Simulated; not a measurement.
**BS (quartet): PBE, BLYP, r2SCAN, B97M-V, PBE0, B3LYP over vertical spin and charge gaps, def2-QZVPP**

Aim: run BS (quartet) with these functionals over vertical spin and charge gaps, and hold them against the top wave-function level at the same points.

Computed with an electronic-structure code, Gaussian basis. Level: def2-QZVPP, all electrons in the functionals.

To be run: PBE, BLYP, r2SCAN, B97M-V, PBE0, B3LYP, at charge 0, quartet; charge 0, doublet; charge 0, sextet; charge 1, triplet; charge 1, quintet.

**1. What is computed**

The geometry is a PBE0/def2-TZVP stationary point (not a proven minimum).

2 atoms, charge 0, spin multiplicity 4.

Atoms are counted from 1 here; the program's logs count them from 0.

Bond lengths: B1–S2 1.790 Å.

As a file:

```xyz
2
charge 0, multiplicity 4
B     0.0000    0.0000    0.0000
S     0.0000    0.0000    1.7895
```

No dispersion term is added; B97M-V holds VV10 nonlocal correlation. B3LYP takes the VWN-RPA correlation.

The geometry shown and the zero of energy belong to the point charge 0, quartet. The yardstick, UCCSD(T), and other wave-function levels (R restricted, U unrestricted, valence and pair active spaces) come from earlier runs.

**2. PBE, charge 0, quartet**

Input file in.yaml:

```yaml
crystal:
  periodic: [false, false, false]
  atoms:
    - {symbol: B, position_ang: [0.000000, 0.000000, 0.000000]}
    - {symbol: S, position_ang: [0.000000, 0.000000, 1.789500]}
basis:
  gaussian: {orbitals: "def2-QZVPP.json"}
magnetization: {spin_polarized: true, initial_magnetization: 3}
hamiltonian: {xc: {name: PBE}}
output: {orbitals: {seedname: orbitals}}
```

The run is started by

```sh
dft run in.yaml --threads 1 --pin off --events-out ev --progress --plain --max-ram 2393MiB
```

What it wrote, shortened:

```text
Functional definition: PBE
  name "PBE"
  cite "Perdew, Burke & Ernzerhof, Phys. Rev. Lett. 77, 3865 (1996) doi:10.1103/PhysRevLett.77.3865"
  parent pbe
[...]
517 factors; their error is unknown
[...]
mean field -11501.03205721 eV, -422.6551324230 hartree, gradient 1.8e-5 eV, S^2 3.758948; 10 other end points of the search recorded, 0 dependent functions left out
reference -11501.03209278 eV, -422.6551337302 hartree; 12, 9 occupied and 115, 118 virtual orbitals, 517 factors
Total energy: -11501.03209278 eV, -422.6551337302 hartree
```

Wall time 10 s (1 thread of Arm Neoverse V2, shared host).

From the report: ⟨S²⟩ of the determinant 3.759 (pure quartet: 3.75).

**3. PBE, charge 0, doublet**

Changes to in.yaml since step 2:

```diff
@@ -7,3 +7,3 @@
   gaussian: {orbitals: "def2-QZVPP.json"}
-magnetization: {spin_polarized: true, initial_magnetization: 3}
+magnetization: {spin_polarized: true, initial_magnetization: 1}
 hamiltonian: {xc: {name: PBE}}
```

Same command.

What it wrote, shortened:

```text
Functional definition: PBE
  name "PBE"
  cite "Perdew, Burke & Ernzerhof, Phys. Rev. Lett. 77, 3865 (1996) doi:10.1103/PhysRevLett.77.3865"
  parent pbe
[...]
517 factors; their error is unknown
[...]
mean field -11504.36102417 eV, -422.7774697023 hartree, gradient 4.1e-5 eV, S^2 0.768886; 3 other end points of the search recorded, 0 dependent functions left out
reference -11504.36105589 eV, -422.7774708678 hartree; 11, 10 occupied and 116, 117 virtual orbitals, 517 factors
Total energy: -11504.36105589 eV, -422.7774708678 hartree
```

Wall time 3.6 s (1 thread of Arm Neoverse V2, shared host).

From the report: ⟨S²⟩ of the determinant 0.769 (pure doublet: 0.75).

From charge 0, quartet: -76.8 kcal/mol.

**4. PBE, charge 0, sextet**

Changes to in.yaml since step 3:

```diff
@@ -7,3 +7,3 @@
   gaussian: {orbitals: "def2-QZVPP.json"}
-magnetization: {spin_polarized: true, initial_magnetization: 1}
+magnetization: {spin_polarized: true, initial_magnetization: 5}
 hamiltonian: {xc: {name: PBE}}
```

Launched as before.

What it wrote, shortened:

```text
Functional definition: PBE
  name "PBE"
  cite "Perdew, Burke & Ernzerhof, Phys. Rev. Lett. 77, 3865 (1996) doi:10.1103/PhysRevLett.77.3865"
  parent pbe
[...]
517 factors; their error is unknown
[...]
mean field -11496.83538916 eV, -422.5009077167 hartree, gradient 6.7e-6 eV, S^2 8.754809; 0 other end points of the search recorded, 0 dependent functions left out
reference -11496.83542570 eV, -422.5009090594 hartree; 13, 8 occupied and 114, 119 virtual orbitals, 517 factors
Total energy: -11496.83542570 eV, -422.5009090594 hartree
```

Wall time 1.8 s (1 thread of Arm Neoverse V2, shared host).

From the report: ⟨S²⟩ of the determinant 8.755 (pure sextet: 8.75).

From charge 0, quartet: +96.8 kcal/mol.

**5. PBE, charge 1, triplet**

Changes to in.yaml since step 4:

```diff
@@ -7,3 +7,4 @@
   gaussian: {orbitals: "def2-QZVPP.json"}
-magnetization: {spin_polarized: true, initial_magnetization: 5}
+total_charge: 1
+magnetization: {spin_polarized: true, initial_magnetization: 2}
 hamiltonian: {xc: {name: PBE}}
```

The command is unchanged.

What it wrote, shortened:

```text
Functional definition: PBE
  name "PBE"
  cite "Perdew, Burke & Ernzerhof, Phys. Rev. Lett. 77, 3865 (1996) doi:10.1103/PhysRevLett.77.3865"
  parent pbe
[...]
517 factors; their error is unknown
[...]
mean field -11493.56151899 eV, -422.3805952069 hartree, gradient 1.9e-5 eV, S^2 2.006738; 3 other end points of the search recorded, 0 dependent functions left out
reference -11493.56155474 eV, -422.3805965207 hartree; 11, 9 occupied and 116, 118 virtual orbitals, 517 factors
Total energy: -11493.56155474 eV, -422.3805965207 hartree
```

Run time: 2.9 s. Hardware: 1 thread of Arm Neoverse V2, shared host.

From the report: ⟨S²⟩ of the determinant 2.007 (pure triplet: 2.00).

From charge 0, quartet: +172.3 kcal/mol.

**6. PBE, charge 1, quintet**

Changes to in.yaml since step 5:

```diff
@@ -8,3 +8,3 @@
 total_charge: 1
-magnetization: {spin_polarized: true, initial_magnetization: 2}
+magnetization: {spin_polarized: true, initial_magnetization: 4}
 hamiltonian: {xc: {name: PBE}}
```

Launched as before.

What it wrote, shortened:

```text
Functional definition: PBE
  name "PBE"
  cite "Perdew, Burke & Ernzerhof, Phys. Rev. Lett. 77, 3865 (1996) doi:10.1103/PhysRevLett.77.3865"
  parent pbe
[...]
517 factors; their error is unknown
[...]
mean field -11489.84021926 eV, -422.2438399643 hartree, gradient 3.8e-5 eV, S^2 6.004319; 1 other end points of the search recorded, 0 dependent functions left out
reference -11489.84026315 eV, -422.2438415774 hartree; 12, 8 occupied and 115, 119 virtual orbitals, 517 factors
Total energy: -11489.84026315 eV, -422.2438415774 hartree
```

It took 2.4 s on 1 thread of Arm Neoverse V2, shared host.

From the report: ⟨S²⟩ of the determinant 6.004 (pure quintet: 6.00).

From charge 0, quartet: +258.1 kcal/mol.

**7. BLYP, charge 0, quartet**

Input file in.yaml:

```yaml
crystal:
  periodic: [false, false, false]
  atoms:
    - {symbol: B, position_ang: [0.000000, 0.000000, 0.000000]}
    - {symbol: S, position_ang: [0.000000, 0.000000, 1.789500]}
basis:
  gaussian: {orbitals: "def2-QZVPP.json"}
magnetization: {spin_polarized: true, initial_magnetization: 3}
hamiltonian: {xc: {name: BLYP}}
```

Same command.

What it wrote, shortened:

```text
Functional definition: BLYP
  name "BLYP"
  cite "Becke, Phys. Rev. A 38, 3098 (1988) doi:10.1103/PhysRevA.38.3098"
  cite "Lee, Yang & Parr, Phys. Rev. B 37, 785 (1988) doi:10.1103/PhysRevB.37.785"
[...]
517 factors; their error is unknown
[...]
mean field -11506.57357508 eV, -422.8587794484 hartree, gradient 3.3e-5 eV, S^2 3.755396; 11 other end points of the search recorded, 0 dependent functions left out
reference -11506.57381568 eV, -422.8587882904 hartree; 12, 9 occupied and 115, 118 virtual orbitals, 517 factors
Total energy: -11506.57381568 eV, -422.8587882904 hartree
```

Wall time 12 s (1 thread of Arm Neoverse V2, shared host).

From the report: ⟨S²⟩ of the determinant 3.755 (pure quartet: 3.75).

**8. BLYP, charge 0, doublet**

Changes to in.yaml since step 7:

```diff
@@ -7,3 +7,3 @@
   gaussian: {orbitals: "def2-QZVPP.json"}
-magnetization: {spin_polarized: true, initial_magnetization: 3}
+magnetization: {spin_polarized: true, initial_magnetization: 1}
 hamiltonian: {xc: {name: BLYP}}
```

Same command.

What it wrote, shortened:

```text
Functional definition: BLYP
  name "BLYP"
  cite "Becke, Phys. Rev. A 38, 3098 (1988) doi:10.1103/PhysRevA.38.3098"
  cite "Lee, Yang & Parr, Phys. Rev. B 37, 785 (1988) doi:10.1103/PhysRevB.37.785"
[...]
517 factors; their error is unknown
[...]
mean field -11510.01061429 eV, -422.9850883099 hartree, gradient 5.7e-5 eV, S^2 0.760872; 3 other end points of the search recorded, 0 dependent functions left out
reference -11510.01085141 eV, -422.9850970239 hartree; 11, 10 occupied and 116, 117 virtual orbitals, 517 factors
Total energy: -11510.01085141 eV, -422.9850970239 hartree
```

Wall time 4 s (1 thread of Arm Neoverse V2, shared host).

From the report: ⟨S²⟩ of the determinant 0.761 (pure doublet: 0.75).

From charge 0, quartet: -79.3 kcal/mol.

**9. BLYP, charge 0, sextet**

Changes to in.yaml since step 8:

```diff
@@ -7,3 +7,3 @@
   gaussian: {orbitals: "def2-QZVPP.json"}
-magnetization: {spin_polarized: true, initial_magnetization: 1}
+magnetization: {spin_polarized: true, initial_magnetization: 5}
 hamiltonian: {xc: {name: BLYP}}
```

The command is unchanged.

What it wrote, shortened:

```text
Functional definition: BLYP
  name "BLYP"
  cite "Becke, Phys. Rev. A 38, 3098 (1988) doi:10.1103/PhysRevA.38.3098"
  cite "Lee, Yang & Parr, Phys. Rev. B 37, 785 (1988) doi:10.1103/PhysRevB.37.785"
[...]
517 factors; their error is unknown
[...]
mean field -11502.10928331 eV, -422.6947197521 hartree, gradient 7.2e-6 eV, S^2 8.753558; 0 other end points of the search recorded, 0 dependent functions left out
reference -11502.10952109 eV, -422.6947284901 hartree; 13, 8 occupied and 114, 119 virtual orbitals, 517 factors
Total energy: -11502.10952109 eV, -422.6947284901 hartree
```

Wall time 2 s (1 thread of Arm Neoverse V2, shared host).

From the report: ⟨S²⟩ of the determinant 8.754 (pure sextet: 8.75).

From charge 0, quartet: +102.9 kcal/mol.

**10. BLYP, charge 1, triplet**

Changes to in.yaml since step 9:

```diff
@@ -7,3 +7,4 @@
   gaussian: {orbitals: "def2-QZVPP.json"}
-magnetization: {spin_polarized: true, initial_magnetization: 5}
+total_charge: 1
+magnetization: {spin_polarized: true, initial_magnetization: 2}
 hamiltonian: {xc: {name: BLYP}}
```

Same command.

What it wrote, shortened:

```text
Functional definition: BLYP
  name "BLYP"
  cite "Becke, Phys. Rev. A 38, 3098 (1988) doi:10.1103/PhysRevA.38.3098"
  cite "Lee, Yang & Parr, Phys. Rev. B 37, 785 (1988) doi:10.1103/PhysRevB.37.785"
[...]
517 factors; their error is unknown
[...]
mean field -11499.35792390 eV, -422.5936091587 hartree, gradient 3.2e-5 eV, S^2 2.004415; 1 other end points of the search recorded, 0 dependent functions left out
reference -11499.35817650 eV, -422.5936184415 hartree; 11, 9 occupied and 116, 118 virtual orbitals, 517 factors
Total energy: -11499.35817650 eV, -422.5936184415 hartree
```

Run time: 3.1 s. Hardware: 1 thread of Arm Neoverse V2, shared host.

From the report: ⟨S²⟩ of the determinant 2.004 (pure triplet: 2.00).

From charge 0, quartet: +166.4 kcal/mol.

**11. BLYP, charge 1, quintet**

Changes to in.yaml since step 10:

```diff
@@ -8,3 +8,3 @@
 total_charge: 1
-magnetization: {spin_polarized: true, initial_magnetization: 2}
+magnetization: {spin_polarized: true, initial_magnetization: 4}
 hamiltonian: {xc: {name: BLYP}}
```

Launched as before.

What it wrote, shortened:

```text
Functional definition: BLYP
  name "BLYP"
  cite "Becke, Phys. Rev. A 38, 3098 (1988) doi:10.1103/PhysRevA.38.3098"
  cite "Lee, Yang & Parr, Phys. Rev. B 37, 785 (1988) doi:10.1103/PhysRevB.37.785"
[...]
517 factors; their error is unknown
[...]
mean field -11495.47379894 eV, -422.4508701990 hartree, gradient 3.7e-5 eV, S^2 6.003340; 1 other end points of the search recorded, 0 dependent functions left out
reference -11495.47406730 eV, -422.4508800612 hartree; 12, 8 occupied and 115, 119 virtual orbitals, 517 factors
Total energy: -11495.47406730 eV, -422.4508800612 hartree
```

Wall time 2.7 s (1 thread of Arm Neoverse V2, shared host).

From the report: ⟨S²⟩ of the determinant 6.003 (pure quintet: 6.00).

From charge 0, quartet: +256.0 kcal/mol.

**12. r2SCAN, charge 0, quartet**

Input file in.yaml:

```yaml
crystal:
  periodic: [false, false, false]
  atoms:
    - {symbol: B, position_ang: [0.000000, 0.000000, 0.000000]}
    - {symbol: S, position_ang: [0.000000, 0.000000, 1.789500]}
basis:
  gaussian: {orbitals: "def2-QZVPP.json"}
magnetization: {spin_polarized: true, initial_magnetization: 3}
hamiltonian: {xc: {name: r2SCAN}}
```

Launched as before.

What it wrote, shortened:

```text
Functional definition: r2SCAN
  name "r2SCAN"
  cite "Furness, Kaplan, Ning, Perdew & Sun, J. Phys. Chem. Lett. 11, 8208 (2020) doi:10.1021/acs.jpclett.0c02405"
  cite "Furness, Kaplan, Ning, Perdew & Sun, J. Phys. Chem. Lett. 11, 9248 (2020) doi:10.1021/acs.jpclett.0c03077"
  parent r2scan
[...]
517 factors; their error is unknown
[...]
mean field -11505.78507971 eV, -422.8298027782 hartree, gradient 2.3e-5 eV, S^2 3.762758; 7 other end points of the search recorded, 0 dependent functions left out
reference -11505.78509472 eV, -422.8298033297 hartree; 12, 9 occupied and 115, 118 virtual orbitals, 517 factors
Total energy: -11505.78509472 eV, -422.8298033297 hartree
```

Wall time 22 s (1 thread of Arm Neoverse V2, shared host).

From the report: ⟨S²⟩ of the determinant 3.763 (pure quartet: 3.75).

**13. r2SCAN, charge 0, doublet**

Changes to in.yaml since step 12:

```diff
@@ -7,3 +7,3 @@
   gaussian: {orbitals: "def2-QZVPP.json"}
-magnetization: {spin_polarized: true, initial_magnetization: 3}
+magnetization: {spin_polarized: true, initial_magnetization: 1}
 hamiltonian: {xc: {name: r2SCAN}}
```

Launched as before.

What it wrote, shortened:

```text
Functional definition: r2SCAN
  name "r2SCAN"
  cite "Furness, Kaplan, Ning, Perdew & Sun, J. Phys. Chem. Lett. 11, 8208 (2020) doi:10.1021/acs.jpclett.0c02405"
  cite "Furness, Kaplan, Ning, Perdew & Sun, J. Phys. Chem. Lett. 11, 9248 (2020) doi:10.1021/acs.jpclett.0c03077"
  parent r2scan
[...]
517 factors; their error is unknown
[...]
mean field -11508.87291241 eV, -422.9432785368 hartree, gradient 6.0e-5 eV, S^2 0.783757; 0 other end points of the search recorded, 0 dependent functions left out
reference -11508.87292551 eV, -422.9432790183 hartree; 11, 10 occupied and 116, 117 virtual orbitals, 517 factors
Total energy: -11508.87292551 eV, -422.9432790183 hartree
```

Wall time 4.9 s (1 thread of Arm Neoverse V2, shared host).

From the report: ⟨S²⟩ of the determinant 0.784 (pure doublet: 0.75).

From charge 0, quartet: -71.2 kcal/mol.

**14. r2SCAN, charge 0, sextet**

Changes to in.yaml since step 13:

```diff
@@ -7,3 +7,3 @@
   gaussian: {orbitals: "def2-QZVPP.json"}
-magnetization: {spin_polarized: true, initial_magnetization: 1}
+magnetization: {spin_polarized: true, initial_magnetization: 5}
 hamiltonian: {xc: {name: r2SCAN}}
```

Same command.

What it wrote, shortened:

```text
Functional definition: r2SCAN
  name "r2SCAN"
  cite "Furness, Kaplan, Ning, Perdew & Sun, J. Phys. Chem. Lett. 11, 8208 (2020) doi:10.1021/acs.jpclett.0c02405"
  cite "Furness, Kaplan, Ning, Perdew & Sun, J. Phys. Chem. Lett. 11, 9248 (2020) doi:10.1021/acs.jpclett.0c03077"
  parent r2scan
[...]
517 factors; their error is unknown
[...]
mean field -11501.68922888 eV, -422.6792830362 hartree, gradient 4.4e-5 eV, S^2 8.759494; 0 other end points of the search recorded, 0 dependent functions left out
reference -11501.68924412 eV, -422.6792835964 hartree; 13, 8 occupied and 114, 119 virtual orbitals, 517 factors
Total energy: -11501.68924412 eV, -422.6792835964 hartree
```

It took 4.1 s on 1 thread of Arm Neoverse V2, shared host.

From the report: ⟨S²⟩ of the determinant 8.759 (pure sextet: 8.75).

From charge 0, quartet: +94.5 kcal/mol.

**15. r2SCAN, charge 1, triplet**

Changes to in.yaml since step 14:

```diff
@@ -7,3 +7,4 @@
   gaussian: {orbitals: "def2-QZVPP.json"}
-magnetization: {spin_polarized: true, initial_magnetization: 5}
+total_charge: 1
+magnetization: {spin_polarized: true, initial_magnetization: 2}
 hamiltonian: {xc: {name: r2SCAN}}
```

Launched as before.

What it wrote, shortened:

```text
Functional definition: r2SCAN
  name "r2SCAN"
  cite "Furness, Kaplan, Ning, Perdew & Sun, J. Phys. Chem. Lett. 11, 8208 (2020) doi:10.1021/acs.jpclett.0c02405"
  cite "Furness, Kaplan, Ning, Perdew & Sun, J. Phys. Chem. Lett. 11, 9248 (2020) doi:10.1021/acs.jpclett.0c03077"
  parent r2scan
[...]
517 factors; their error is unknown
[...]
mean field -11498.14649401 eV, -422.5490899314 hartree, gradient 4.2e-5 eV, S^2 2.011894; 1 other end points of the search recorded, 0 dependent functions left out
reference -11498.14650656 eV, -422.5490903923 hartree; 11, 9 occupied and 116, 118 virtual orbitals, 517 factors
Total energy: -11498.14650656 eV, -422.5490903923 hartree
```

It took 6.5 s on 1 thread of Arm Neoverse V2, shared host.

From the report: ⟨S²⟩ of the determinant 2.012 (pure triplet: 2.00).

From charge 0, quartet: +176.2 kcal/mol.

**16. r2SCAN, charge 1, quintet**

Changes to in.yaml since step 15:

```diff
@@ -8,3 +8,3 @@
 total_charge: 1
-magnetization: {spin_polarized: true, initial_magnetization: 2}
+magnetization: {spin_polarized: true, initial_magnetization: 4}
 hamiltonian: {xc: {name: r2SCAN}}
```

Same command.

What it wrote, shortened:

```text
Functional definition: r2SCAN
  name "r2SCAN"
  cite "Furness, Kaplan, Ning, Perdew & Sun, J. Phys. Chem. Lett. 11, 8208 (2020) doi:10.1021/acs.jpclett.0c02405"
  cite "Furness, Kaplan, Ning, Perdew & Sun, J. Phys. Chem. Lett. 11, 9248 (2020) doi:10.1021/acs.jpclett.0c03077"
  parent r2scan
[...]
517 factors; their error is unknown
[...]
mean field -11494.62664678 eV, -422.4197379315 hartree, gradient 3.8e-5 eV, S^2 6.008746; 1 other end points of the search recorded, 0 dependent functions left out
reference -11494.62666188 eV, -422.4197384864 hartree; 12, 8 occupied and 115, 119 virtual orbitals, 517 factors
Total energy: -11494.62666188 eV, -422.4197384864 hartree
```

Wall time 6 s (1 thread of Arm Neoverse V2, shared host).

From the report: ⟨S²⟩ of the determinant 6.009 (pure quintet: 6.00).

From charge 0, quartet: +257.3 kcal/mol.

**17. B97M-V, charge 0, quartet**

Input file in.yaml:

```yaml
crystal:
  periodic: [false, false, false]
  atoms:
    - {symbol: B, position_ang: [0.000000, 0.000000, 0.000000]}
    - {symbol: S, position_ang: [0.000000, 0.000000, 1.789500]}
basis:
  gaussian: {orbitals: "def2-QZVPP.json"}
magnetization: {spin_polarized: true, initial_magnetization: 3}
hamiltonian: {xc: {name: B97M-V}}
```

The command is unchanged.

What it wrote, shortened:

```text
Functional definition: B97M-V
  name "B97M-V"
  cite "Mardirossian & Head-Gordon, J. Chem. Phys. 142, 074111 (2015) doi:10.1063/1.4907719"
  cite "Becke, J. Chem. Phys. 107, 8554 (1997) doi:10.1063/1.475007"
  cite "Vydrov & Van Voorhis, J. Chem. Phys. 133, 244103 (2010) doi:10.1063/1.3521275"
  # Of w^i u^j: cxij and so on, Table III.
[...]
  gx(w, u) = cx00 + cx01*u + cx02*u^2 + (cx10 + cx11*u)*w
[...]
  gos(w, u) = cos00 + cos01*u + cos03*u^3 + cos10*w + cos32*w^3*u^2
[...]
      + integral(e_c_pw_mod_opposite_spin*gos(b97_w_opposite, b97_u_opposite)) + vv10(b, c)
517 factors; their error is unknown
[...]
mean field -11504.13700635 eV, -422.7692371992 hartree, gradient 2.9e-5 eV, S^2 3.760841; 6 other end points of the search recorded, 0 dependent functions left out
reference -11504.13705740 eV, -422.7692390752 hartree; 12, 9 occupied and 115, 118 virtual orbitals, 517 factors
Total energy: -11504.13705740 eV, -422.7692390752 hartree
```

It took 22 s on 1 thread of Arm Neoverse V2, shared host; peak memory 0.25 GiB.

From the report: ⟨S²⟩ of the determinant 3.761 (pure quartet: 3.75).

**18. B97M-V, charge 0, doublet**

Changes to in.yaml since step 17:

```diff
@@ -7,3 +7,3 @@
   gaussian: {orbitals: "def2-QZVPP.json"}
-magnetization: {spin_polarized: true, initial_magnetization: 3}
+magnetization: {spin_polarized: true, initial_magnetization: 1}
 hamiltonian: {xc: {name: B97M-V}}
```

The command is unchanged.

What it wrote, shortened:

```text
Functional definition: B97M-V
  name "B97M-V"
  cite "Mardirossian & Head-Gordon, J. Chem. Phys. 142, 074111 (2015) doi:10.1063/1.4907719"
  cite "Becke, J. Chem. Phys. 107, 8554 (1997) doi:10.1063/1.475007"
  cite "Vydrov & Van Voorhis, J. Chem. Phys. 133, 244103 (2010) doi:10.1063/1.3521275"
  # Of w^i u^j: cxij and so on, Table III.
[...]
  gx(w, u) = cx00 + cx01*u + cx02*u^2 + (cx10 + cx11*u)*w
[...]
  gos(w, u) = cos00 + cos01*u + cos03*u^3 + cos10*w + cos32*w^3*u^2
[...]
      + integral(e_c_pw_mod_opposite_spin*gos(b97_w_opposite, b97_u_opposite)) + vv10(b, c)
517 factors; their error is unknown
[...]
mean field -11507.46323745 eV, -422.8914739374 hartree, gradient 1.6e-5 eV, S^2 0.777537; 3 other end points of the search recorded, 0 dependent functions left out
reference -11507.46328466 eV, -422.8914756726 hartree; 11, 10 occupied and 116, 117 virtual orbitals, 517 factors
Total energy: -11507.46328466 eV, -422.8914756726 hartree
```

Wall time 13 s (1 thread of Arm Neoverse V2, shared host).

From the report: ⟨S²⟩ of the determinant 0.778 (pure doublet: 0.75).

From charge 0, quartet: -76.7 kcal/mol.

**19. B97M-V, charge 0, sextet**

Changes to in.yaml since step 18:

```diff
@@ -7,3 +7,3 @@
   gaussian: {orbitals: "def2-QZVPP.json"}
-magnetization: {spin_polarized: true, initial_magnetization: 1}
+magnetization: {spin_polarized: true, initial_magnetization: 5}
 hamiltonian: {xc: {name: B97M-V}}
```

Launched as before.

What it wrote, shortened:

```text
Functional definition: B97M-V
  name "B97M-V"
  cite "Mardirossian & Head-Gordon, J. Chem. Phys. 142, 074111 (2015) doi:10.1063/1.4907719"
  cite "Becke, J. Chem. Phys. 107, 8554 (1997) doi:10.1063/1.475007"
  cite "Vydrov & Van Voorhis, J. Chem. Phys. 133, 244103 (2010) doi:10.1063/1.3521275"
  # Of w^i u^j: cxij and so on, Table III.
[...]
  gx(w, u) = cx00 + cx01*u + cx02*u^2 + (cx10 + cx11*u)*w
[...]
  gos(w, u) = cos00 + cos01*u + cos03*u^3 + cos10*w + cos32*w^3*u^2
[...]
      + integral(e_c_pw_mod_opposite_spin*gos(b97_w_opposite, b97_u_opposite)) + vv10(b, c)
517 factors; their error is unknown
[...]
mean field -11499.83149511 eV, -422.6110125794 hartree, gradient 2.5e-5 eV, S^2 8.757279; 0 other end points of the search recorded, 0 dependent functions left out
reference -11499.83154701 eV, -422.6110144868 hartree; 13, 8 occupied and 114, 119 virtual orbitals, 517 factors
Total energy: -11499.83154701 eV, -422.6110144868 hartree
```

It took 7 s on 1 thread of Arm Neoverse V2, shared host.

From the report: ⟨S²⟩ of the determinant 8.757 (pure sextet: 8.75).

From charge 0, quartet: +99.3 kcal/mol.

(Continued in part 2 of 2.)
